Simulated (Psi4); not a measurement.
# HF/aug-cc-pVTZ run of HNC (hydrogen isocyanide)

What is the vertical electron affinity of HNC (hydrogen isocyanide) at HF/aug-cc-pVTZ? 

The calculation is run with Psi4 1.11.

3 further runs of the same task are left out: 3 set aside as unsound or not needed. Runs told in other sessions of the task aren't counted.

**The experiment to reproduce.**

From NIST CCCBDB, for the gas: dipole moment 3.05 D.

The results are compared with them further down.

## 1. The molecule

HNC has 3 atoms, charge 0, and is taken as a singlet. SMILES: `[C-]#[NH+]`. Geometry: relaxed at PBE0-D4/def2-TZVP.

Bond lengths: C1–N2 1.163 Å, N2–H3 0.997 Å. Angles: C1–N2–H3 180.0°.

## 2. A single-point energy at HF/aug-cc-pVTZ

Input file input.json:

```json
{
  "schema_name": "qcschema_input",
  "schema_version": 1,
  "molecule": {
    "schema_name": "qcschema_molecule",
    "schema_version": 2,
    "symbols": ["C", "N", "H"],
    "geometry": [-1.17818755, 1.66961083, -0.45644445, 0.0593563, -0.08328023, 0.02305466, 1.11883125, -1.5863306, 0.43338979],
    "molecular_charge": 0,
    "molecular_multiplicity": 1,
    "fix_symmetry": "c1",
    "fix_com": true,
    "fix_orientation": true
  },
  "driver": "energy",
  "model": {
    "method": "hf",
    "basis": "aug-cc-pVTZ"
  },
  "keywords": {
    "puream": true,
    "e_convergence": 1e-09,
    "d_convergence": 1e-08,
    "scf_type": "pk"
  }
}
```

Launch:

```
$ psi4 --qcschema input.json -n 1 --memory 2200MB
```

stdout:

```text
[...]
  Running in c1 symmetry.
[...]
  Nuclear repulsion =   24.287414512054749
[...]
  Multiplicity = 1
[...]
  Nalpha       = 7
  Nbeta        = 7
[...]
    Number of basis functions: 115
[...]
   @RHF iter   1:   -92.86206563378479   -8.74684e-01   2.47048e-03 ADIIS/DIIS
[...]
   @RHF iter   9:   -92.89393781502014   -2.44569e-11   4.76019e-09 DIIS
[...]
    Orbital Energies [Eh]
    ---------------------
    Doubly Occupied:
       1A    -15.605662     2A    -11.295411     3A     -1.268942
       4A     -0.876669     5A     -0.523202     6A     -0.523202
       7A     -0.490847
[...]
  @RHF Final Energy:   -92.89393781502014
   => Energetics <=
    Nuclear Repulsion Energy =             24.2874145120547489
    One-Electron Energy =                -173.1948331527206619
    Two-Electron Energy =                  56.0134808256457788
    Total Energy =                        -92.8939378150201378
[...]
 Multipole Moments:
 ------------------------------------------------------------------------------------
     Multipole            Electronic (a.u.)      Nuclear  (a.u.)        Total (a.u.)
 ------------------------------------------------------------------------------------
 L = 1.  Multiply by 2.5417464519 to convert [e a0] to [Debye]
 Dipole X            :          6.1773027           -5.5348000            0.6425028
 Dipole Y            :         -8.7594708            7.8483728           -0.9110980
 Dipole Z            :          2.3927647           -2.1438943            0.2488704
 Magnitude           :                                                    1.1422985
[...]
```

The result, in JSON:

```text
{
 "driver": "energy",
 "model": {
  "method": "hf",
  "basis": "aug-cc-pVTZ"
 },
 "success": true,
 "return_result": -92.89393781502014,
 "properties": {
  "calcinfo_nbasis": 115,
  "calcinfo_nmo": 115,
  "calcinfo_nalpha": 7,
  "calcinfo_nbeta": 7,
  "calcinfo_natom": 3,
  "nuclear_repulsion_energy": 24.28741451205475,
  "return_energy": -92.89393781502014,
  "scf_one_electron_energy": -173.19483315272066,
  "scf_two_electron_energy": 56.01348082564578,
  "scf_dipole_moment": [0.6425027852442655, -0.9110980386560801, 0.2488703876953271],
  "scf_total_energy": -92.89393781502014,
  "scf_iterations": 9
 }
}
```

Wall time 6.3 s (1 thread of AMD EPYC 7R43 (Zen 3), shared host); peak memory 0.53 GiB.

## 3. The doublet anion: energy and gradient at UHF/aug-cc-pVTZ

Input file input.inp:

```
memory 2200 mb

molecule geom {
  -1 2
  C     -0.623470     0.883520    -0.241540
  N      0.031410    -0.044070     0.012200
  H      0.592060    -0.839450     0.229340
  symmetry c1
  no_reorient
  no_com
}

set globals {
  basis         aug-cc-pVTZ
  reference     uhf
  puream        true
  e_convergence 1e-09
  d_convergence 1e-08
  scf_type      pk
  maxiter       100
}

e, wfn = gradient('hf', return_wfn=True)
oeprop(wfn, 'QUADRUPOLE', 'MULLIKEN_CHARGES', 'LOWDIN_CHARGES')
```

Launch:

```
$ psi4 -n 1 input.inp input.out
```

input.out:

```text
[...]
  Running in c1 symmetry.
[...]
  Nuclear repulsion =   24.287414571477516
[...]
  Multiplicity = 2
[...]
  Nalpha       = 8
  Nbeta        = 7
[...]
    Number of basis functions: 115
[...]
   @UHF iter   1:   -92.63172091600678   -6.44339e-01   4.35516e-03 DIIS/ADIIS
[...]
   @UHF iter  17:   -92.87275434695374   -6.87805e-12   6.16702e-09 DIIS
[...]
   @S^2 Observed:                7.501047518E-01
[...]
  @UHF Final Energy:   -92.87275434695374
   => Energetics <=
    Nuclear Repulsion Energy =             24.2874145714775160
    One-Electron Energy =                -175.0295025773295947
    Two-Electron Energy =                  57.8693336588983414
    Total Energy =                        -92.8727543469537409
  UHF NO Occupations:
  HONO-2 :    6  A 1.9999813
  HONO-1 :    7  A 1.9999813
  HONO-0 :    8  A 1.0000000
  LUNO+0 :    9  A 0.0000187
  LUNO+1 :   10  A 0.0000187
[...]
  -Total Gradient:
     Atom            X                  Y                   Z
    ------   -----------------  -----------------  -----------------
       1       -0.029477543371     0.041732562194    -0.011422817267
       2        0.026470112030    -0.037442353323     0.010259719306
       3        0.003007431340    -0.004290208871     0.001163097961
[...]
 Multipole Moments:
 ------------------------------------------------------------------------------------
     Multipole            Electronic (a.u.)      Nuclear  (a.u.)        Total (a.u.)
 ------------------------------------------------------------------------------------
 L = 1.  Multiply by 2.5417464519 to convert [e a0] to [Debye]
 Dipole X            :          3.7737377           -5.5348000           -1.7610623
 Dipole Y            :         -5.3498040            7.8483727            2.4985688
 Dipole Z            :          1.4618479           -2.1438943           -0.6820464
 Magnitude           :                                                    3.1319920
 L = 2.  Multiply by 1.3450342976 to convert [e a0^2] to [Debye ang]
 Quadrupole XX       :        -40.7809553            9.6052009          -31.1757544
 Quadrupole XY       :         21.3163948          -13.6121268            7.7042680
[...]
  Mulliken Charges: (a.u.)
   Center  Symbol    Alpha    Beta     Spin     Total
       1     C     1.53510  3.21958 -1.68448  1.24532
       2     N     3.50046  3.45976  0.04071  0.03978
       3     H     2.96444  0.32067  2.64377 -2.28510
   Total alpha =  8.00000, Total beta =  7.00000, Total charge = -1.00000
  Lowdin Charges: (a.u.)
   Center  Symbol    Alpha    Beta     Spin     Total
       1     C     3.01261  3.00307  0.00955 -0.01568
       2     N     3.36916  3.30263  0.06653  0.32821
       3     H     1.61823  0.69430  0.92392 -1.31253
[...]
```

Wall time 18 s (1 thread of AMD EPYC 7R43 (Zen 3), shared host); peak memory 0.54 GiB.

## 4. Results

Level: HF/aug-cc-pVTZ.

```
                                         quantity         value
                        singlet HNC: total energy  -92.89394 Eh
                       singlet HNC: dipole moment        2.90 D
                         singlet HNC: HOMO energy     -13.36 eV
                         singlet HNC: LUMO energy       0.62 eV
                       singlet HNC: HOMO–LUMO gap      13.97 eV
                      doublet anion: total energy  -92.87275 Eh
doublet anion: HOMO energy (highest over α and β)       0.53 eV
 doublet anion: LUMO energy (lowest over α and β)       4.32 eV
                              doublet anion: ⟨S²⟩         0.750
          doublet anion: largest force on an atom    2.692 eV/Å
vertical electron affinity (to the doublet anion)     -0.576 eV
```

**Reading.** The anion lies 0.58 eV (13.3 kcal/mol) above the neutral: the electron isn't bound at this level, and such a value depends on the basis. Hartree–Fock misses the correlation that binds many anions. At HF/aug-cc-pVTZ: Experiment gives 3.05 D for the dipole moment (NIST CCCBDB), so the computed value is 0.15 D (5 %) too low. With no_com the log's rotational constants are taken about the origin, not the centre of mass, so they aren't the molecule's. The HOMO (doublet anion) lies at positive energy, 0.53 eV: the electron is unbound at this level or held by a compact basis; values depend on the basis.
